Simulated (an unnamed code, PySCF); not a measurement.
Molecule: spiropentane, C$_{5}$H$_{8}$ (charge 0, singlet). 
Geometry from a B3LYP-D3(BJ)/def2-TZVP (unnamed code) optimisation:
```
C
C 1 1.4770
H 2 1.0830 1 118.52
H 2 1.0830 3 114.62 1 -147.87
C 1 1.4770 2 62.21 3 106.69
H 5 1.0830 1 118.52 2 106.69
H 5 1.0830 6 114.62 1 -147.87
C 1 1.4770 2 137.15 3 -122.74
H 8 1.0830 1 118.52 2 -122.74
H 8 1.0830 9 114.62 1 -147.87
C 1 1.4770 2 137.15 3 -23.88
H 11 1.0830 1 118.52 2 122.74
H 11 1.0830 12 114.62 1 147.87
```


Quantity: enthalpy of formation at 298 K (from the atomisation energy, B3LYP-D3(BJ)/def2-TZVP harmonic zero-point and thermal terms from PySCF, and the atoms' enthalpies of formation in the G2/97 table; no spin-orbit terms, and no core term in the frozen-core levels), in kcal/mol. Correlated levels leave the core frozen unless marked. Open shells are spin-unrestricted. No spin-orbit coupling. Non-relativistic. The coupled-cluster limit lacks core correlation, which all-electron functionals hold. CBS(X,Y): correlation extrapolated as X^-3; Hartree-Fock from the larger set. [CCSD(T)-MP2]/basis is that difference in the basis named.

Measured: 44.3 kcal/mol (G2/97 table in ASE (Curtiss et al.)); it holds spin-orbit and relativistic effects, which these rows lack, and core correlation, which the frozen-core levels lack. This is an older compilation, not checked against later work.

```
level                                                     program  enthalpy of formation at 298 K (kcal/mol)  error against measurement
-------------------------------------------------  --------------  -----------------------------------------  -------------------------
HF/6-31G*                                                 unnamed                                      370.9                      326.6
HF/aug-cc-pVTZ                                            unnamed                                      371.3                      327.0
PBE-D3(BJ)/def2-TZVPD                             unnamed + dftd3                                        8.8                      -35.5
revPBE-D4/def2-TZVPD                              unnamed + dftd4                                       39.6                       -4.7
revPBE/def2-TZVPD                                         unnamed                                       58.4                       14.1
r2SCAN-D3(BJ)/def2-TZVPD                          unnamed + dftd3                                       38.6                       -5.7
M06-2X/def2-TZVPD                                           PySCF                                       40.2                       -4.1
SCS-MP2/STO-3G                                            unnamed                                       11.2                      -33.1
CCSD(T)/aug-cc-pVDZ                                       unnamed                                      130.2                       85.9
RI-MP2/CBS(cc-pVTZ,cc-pVQZ)+[CCSD(T)-MP2]/cc-pVTZ         unnamed                                       47.0                        2.7
```
